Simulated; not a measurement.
# C₄H₉Cl: single points with varied inputs, part 2 of 2

Gaussian basis; the settings change from run to run. Earlier steps stand in the parts before.

**7. r2SCAN0/STO-3G**

Options: the search for lower states set to full.

File in.yaml:

```yaml
crystal:
  periodic: [false, false, false]
  atoms:
    - {symbol: C, position_ang: [-0.573298, -0.593172, 1.230420]}
    - {symbol: C, position_ang: [0.103160, 0.315557, 0.211363]}
    - {symbol: C, position_ang: [1.371901, -0.317610, -0.334623]}
    - {symbol: C, position_ang: [-0.892761, 0.637308, -0.886496]}
    - {symbol: Cl, position_ang: [-0.283689, 1.857805, -2.040528]}
    - {symbol: H, position_ang: [-0.870623, -1.541429, 0.772001]}
    - {symbol: H, position_ang: [-1.466954, -0.129721, 1.655932]}
    - {symbol: H, position_ang: [0.108463, -0.824073, 2.051780]}
    - {symbol: H, position_ang: [0.364059, 1.259123, 0.704395]}
    - {symbol: H, position_ang: [2.082302, -0.516213, 0.470917]}
    - {symbol: H, position_ang: [1.147252, -1.270870, -0.823961]}
    - {symbol: H, position_ang: [1.857966, 0.330658, -1.065121]}
    - {symbol: H, position_ang: [-1.815494, 1.044675, -0.473577]}
    - {symbol: H, position_ang: [-1.132295, -0.252037, -1.472505]}
basis:
  gaussian: {orbitals: STO-3G}
hamiltonian: {xc: {name: r2SCAN0}}
scf: {lower_state_search: full}
output: {forces: true}
```

On the command line:

```
> dft run in.yaml --threads 4 --pin off --events-out ev --progress --plain --max-ram 10444MiB
```

Standard output, shortened:

```text
Functional definition: r2SCAN0
  name "r2SCAN0"
  cite "Bursch, Neugebauer, Ehlert & Grimme, J. Chem. Phys. 156, 134105 (2022) doi:10.1063/5.0086040"
  cite "Furness, Kaplan, Ning, Perdew & Sun, J. Phys. Chem. Lett. 11, 8208 (2020) doi:10.1021/acs.jpclett.0c02405"
  cite "Furness, Kaplan, Ning, Perdew & Sun, J. Phys. Chem. Lett. 11, 9248 (2020) doi:10.1021/acs.jpclett.0c03077"
  parent r2scan
[...]
510 factors; integrals over basis functions are off by at most 4.6e-5 eV
[...]
mean field -16628.52757855 eV, -611.0871172908 hartree, gradient 6.1e-6 eV, S^2 0.000000; 0 other end points of the search recorded, 0 dependent functions left out
[...]
reference -16628.52758346 eV, -611.0871174713 hartree; 25, 25 occupied and 13, 13 virtual orbitals, 510 factors
Total energy: -16628.52758346 eV, -611.0871174713 hartree
[...]
Atom 4 at    -0.283689     1.857805    -2.040528 Å, force     0.528985     0.910501    -0.838850 eV/Å
Atom 5 at    -0.870623    -1.541429     0.772001 Å, force     0.016614     0.046532    -0.043888 eV/Å
Atom 6 at    -1.466954    -0.129721     1.655932 Å, force    -0.000844     0.079354    -0.047745 eV/Å
Atom 7 at     0.108463    -0.824073     2.051780 Å, force     0.070222     0.037139     0.007409 eV/Å
Atom 8 at     0.364059     1.259123     0.704395 Å, force     0.057449     0.103768     0.092853 eV/Å
Atom 9 at     2.082302    -0.516213     0.470917 Å, force    -0.025633     0.034454     0.063099 eV/Å
Atom 10 at     1.147252    -1.270870    -0.823961 Å, force    -0.026650     0.049729     0.020071 eV/Å
Atom 11 at     1.857966     0.330658    -1.065121 Å, force    -0.043679     0.118340    -0.046582 eV/Å
Atom 12 at    -1.815494     1.044675    -0.473577 Å, force    -0.304672     0.055077     0.212715 eV/Å
Atom 13 at    -1.132295    -0.252037    -1.472505 Å, force    -0.096052    -0.289292    -0.090737 eV/Å
Dipole moment:    -0.114309    -0.337975     0.349982 e Å
```

Wall time 1.7 s (4 threads of Intel Xeon at 2.70GHz, shared host).

Largest force 1.346 eV/Å, dipole 2.40 D.

**8. B97M-V/ANO-RCC-VTZP**

This run has multiplicity 3, atoms shaken by 0.08 Å, the search for lower states set to light.

File in.yaml:

```yaml
crystal:
  periodic: [false, false, false]
  atoms:
    - {symbol: C, position_ang: [-0.603736, -0.668689, 1.401531]}
    - {symbol: C, position_ang: [0.116990, 0.456230, 0.205026]}
    - {symbol: C, position_ang: [1.327875, -0.215920, -0.332301]}
    - {symbol: C, position_ang: [-0.767092, 0.747718, -0.951922]}
    - {symbol: Cl, position_ang: [-0.334559, 1.817793, -2.025762]}
    - {symbol: H, position_ang: [-0.917564, -1.553178, 0.779364]}
    - {symbol: H, position_ang: [-1.351541, -0.122754, 1.739529]}
    - {symbol: H, position_ang: [0.045965, -0.800017, 2.022983]}
    - {symbol: H, position_ang: [0.373949, 1.354902, 0.796684]}
    - {symbol: H, position_ang: [2.109368, -0.525528, 0.539511]}
    - {symbol: H, position_ang: [1.115569, -1.110378, -0.830718]}
    - {symbol: H, position_ang: [1.946076, 0.405088, -1.013092]}
    - {symbol: H, position_ang: [-1.866730, 1.250693, -0.467407]}
    - {symbol: H, position_ang: [-1.110490, -0.250477, -1.431215]}
basis:
  gaussian: {orbitals: ANO-RCC-VTZP}
magnetization: {spin_polarized: true, initial_magnetization: 2}
hamiltonian: {xc: {name: B97M-V}}
scf: {lower_state_search: light}
output: {forces: true}
```

Launched as before.

Standard output, shortened:

```text
Functional definition: B97M-V
  name "B97M-V"
  cite "Mardirossian & Head-Gordon, J. Chem. Phys. 142, 074111 (2015) doi:10.1063/1.4907719"
  cite "Becke, J. Chem. Phys. 107, 8554 (1997) doi:10.1063/1.475007"
  cite "Vydrov & Van Voorhis, J. Chem. Phys. 133, 244103 (2010) doi:10.1063/1.3521275"
  # Of w^i u^j: cxij and so on, Table III.
[...]
  gx(w, u) = cx00 + cx01*u + cx02*u^2 + (cx10 + cx11*u)*w
  gss(w, u) = css00 + css02*u^2 + css10*w + (css32*w^3 + css42*w^4)*u^2
  gos(w, u) = cos00 + cos01*u + cos03*u^3 + cos10*w + cos32*w^3*u^2
[...]
      + integral(e_c_pw_mod_opposite_spin*gos(b97_w_opposite, b97_u_opposite)) + vv10(b, c)
1708 factors; their error is unknown
[...]
mean field -16848.08529582 eV, -619.1557145791 hartree, gradient 9.1e-6 eV, S^2 2.003201; 8 other end points of the search recorded, 0 dependent functions left out
[...]
Atom 4 at    -0.334559     1.817793    -2.025762 Å, force     0.745432     3.175240    -2.624567 eV/Å
Atom 5 at    -0.917564    -1.553178     0.779364 Å, force     0.350503     0.919397     1.058411 eV/Å
Atom 6 at    -1.351541    -0.122754     1.739529 Å, force    -3.676572     1.970971     1.601530 eV/Å
Atom 7 at     0.045965    -0.800017     2.022983 Å, force     7.327602    -1.832843     6.700062 eV/Å
Atom 8 at     0.373949     1.354902     0.796684 Å, force    -0.221037    -0.344018    -0.519057 eV/Å
Atom 9 at     2.109368    -0.525528     0.539511 Å, force    -1.839470     0.676316    -1.467648 eV/Å
Atom 10 at     1.115569    -1.110378    -0.830718 Å, force    -0.360203    -1.270750    -0.765327 eV/Å
Atom 11 at     1.946076     0.405088    -1.013092 Å, force    -0.718153    -0.055557     0.242522 eV/Å
Atom 12 at    -1.866730     1.250693    -0.467407 Å, force    -0.964138     0.586087     0.492623 eV/Å
Atom 13 at    -1.110490    -0.250477    -1.431215 Å, force     0.006766     1.597630     0.514752 eV/Å
Dipole moment:     0.568146    -0.159238    -0.164168 e Å
```

Run time: 71 s. Hardware: 4 threads of Intel Xeon at 2.70GHz, shared host; peak memory 1.3 GiB.

Largest force 12.035 eV/Å, dipole 2.94 D, ⟨S²⟩ 2.003.

**9. CAM-B3LYP/def2-TZVPD**

Options: D3(BJ) dispersion.

File in.yaml:

```yaml
crystal:
  periodic: [false, false, false]
  atoms:
    - {symbol: C, position_ang: [-0.573298, -0.593172, 1.230420]}
    - {symbol: C, position_ang: [0.103160, 0.315557, 0.211363]}
    - {symbol: C, position_ang: [1.371901, -0.317610, -0.334623]}
    - {symbol: C, position_ang: [-0.892761, 0.637308, -0.886496]}
    - {symbol: Cl, position_ang: [-0.283689, 1.857805, -2.040528]}
    - {symbol: H, position_ang: [-0.870623, -1.541429, 0.772001]}
    - {symbol: H, position_ang: [-1.466954, -0.129721, 1.655932]}
    - {symbol: H, position_ang: [0.108463, -0.824073, 2.051780]}
    - {symbol: H, position_ang: [0.364059, 1.259123, 0.704395]}
    - {symbol: H, position_ang: [2.082302, -0.516213, 0.470917]}
    - {symbol: H, position_ang: [1.147252, -1.270870, -0.823961]}
    - {symbol: H, position_ang: [1.857966, 0.330658, -1.065121]}
    - {symbol: H, position_ang: [-1.815494, 1.044675, -0.473577]}
    - {symbol: H, position_ang: [-1.132295, -0.252037, -1.472505]}
basis:
  gaussian: {orbitals: def2-TZVPD}
hamiltonian: {xc: {name: CAM-B3LYP}, dispersion: d3bj}
output: {forces: true}
```

Launched as before.

Standard output, shortened:

```text
Functional definition: CAM-B3LYP
  name "CAM-B3LYP"
  cite "Yanai, Tew & Handy, Chem. Phys. Lett. 393, 51 (2004) doi:10.1016/j.cplett.2004.06.011"
  cite "Iikura, Tsuneda, Yanai & Hirao, J. Chem. Phys. 115, 3540 (2001) doi:10.1063/1.1383587"
  cite "Becke, Phys. Rev. A 38, 3098 (1988) doi:10.1103/PhysRevA.38.3098"
  cite "Lee, Yang & Parr, Phys. Rev. B 37, 785 (1988) doi:10.1103/PhysRevB.37.785"
  cite "Vosko, Wilk & Nusair, Can. J. Phys. 58, 1200 (1980) doi:10.1139/p80-159"
[...]
  # Exact exchange under (alpha + beta erf(omega r))/r, Becke's under what is left of 1/r.
[...]
1451 factors; their error is unknown
665 factors; integrals over basis functions are off by at most 2.6e-5 eV
[...]
mean field -16817.79491532 eV, -618.0425636273 hartree, gradient 3.3e-5 eV, S^2 0.000000; 0 other end points of the search recorded, 0 dependent functions left out
[...]
Atom 4 at    -0.283689     1.857805    -2.040528 Å, force     0.035240     0.109126    -0.102431 eV/Å
Atom 5 at    -0.870623    -1.541429     0.772001 Å, force     0.016852     0.055729     0.026262 eV/Å
Atom 6 at    -1.466954    -0.129721     1.655932 Å, force     0.056236    -0.027422    -0.027125 eV/Å
Atom 7 at     0.108463    -0.824073     2.051780 Å, force    -0.044333     0.013216    -0.048455 eV/Å
Atom 8 at     0.364059     1.259123     0.704395 Å, force    -0.014137    -0.074328    -0.032392 eV/Å
Atom 9 at     2.082302    -0.516213     0.470917 Å, force    -0.043137     0.012282    -0.048670 eV/Å
Atom 10 at     1.147252    -1.270870    -0.823961 Å, force     0.011981     0.055405     0.026549 eV/Å
Atom 11 at     1.857966     0.330658    -1.065121 Å, force    -0.022845    -0.053264     0.055662 eV/Å
Atom 12 at    -1.815494     1.044675    -0.473577 Å, force     0.081884    -0.043226    -0.032898 eV/Å
Atom 13 at    -1.132295    -0.252037    -1.472505 Å, force     0.018056     0.070643     0.056174 eV/Å
Dipole moment:    -0.087495    -0.288878     0.323592 e Å
```

Run time: 10 s. Hardware: 4 threads of Intel Xeon at 2.70GHz, shared host; peak memory 1.2 GiB.

Largest force 0.194 eV/Å, dipole 2.13 D.

**10. All runs side by side**

| level | charge | multiplicity | geometry | functions | energy (eV) | time |
| --- | --- | --- | --- | --- | --- | --- |
| wB97X/def2-TZVPP | 0 | 1 | relaxed | 292 | -16818.982 | 15 s |
| r2SCAN/def2-mTZVP | 1 | 2 | relaxed | 125 | -16805.291 | 36 s |
| wPBEh/cc-pVTZ-DK | 0 | 1 | relaxed | 280 | -16851.786 | 8.5 s |
| CAM-B3LYP/cc-pVTZ-DK | 0 | 1 | relaxed | 280 | -16858.236 | 8 s |
| B2PLYP/def2-TZVP | 1 | 2 | relaxed | 215 | -16801.299 | 68 s |
| r2SCAN0/STO-3G | 0 | 1 | relaxed | 38 | -16628.528 | 1.7 s |
| B97M-V/ANO-RCC-VTZP | 0 | 3 | shaken | 280 | -16848.085 | 71 s |
| CAM-B3LYP/def2-TZVPD | 0 | 1 | relaxed | 275 | -16818.030 | 10 s |

**11. What came out**

What follows sums up all 2 parts.

```
                                         quantity                      value
                                             runs                          8
                                         quickest      r2SCAN0/STO-3G, 1.7 s
                                          slowest  B97M-V/ANO-RCC-VTZP, 71 s
spread of total energies, same state and geometry                   229.7 eV
                  dipole, same state and geometry             2.08 to 2.40 D
```

What this shows: B97M-V/ANO-RCC-VTZP took 42 times as long as r2SCAN0/STO-3G. The jobs differ in tasks and options as well as level. Total energies at one charge and spin differ by 230 eV between levels, so only differences within one level mean anything. Some of these runs are scalar-relativistic and others not, which shifts the totals of all-electron atoms past neon by eV; core potentials, where a basis has them, take the core out of the total altogether. At the PBE0-D4/def2-TZVP geometry and in the same state, runs without warnings or point charges leave forces up to 1.35 eV/Å (r2SCAN0/STO-3G). At that geometry and state the dipole changes by 16 % between the lowest and highest value.
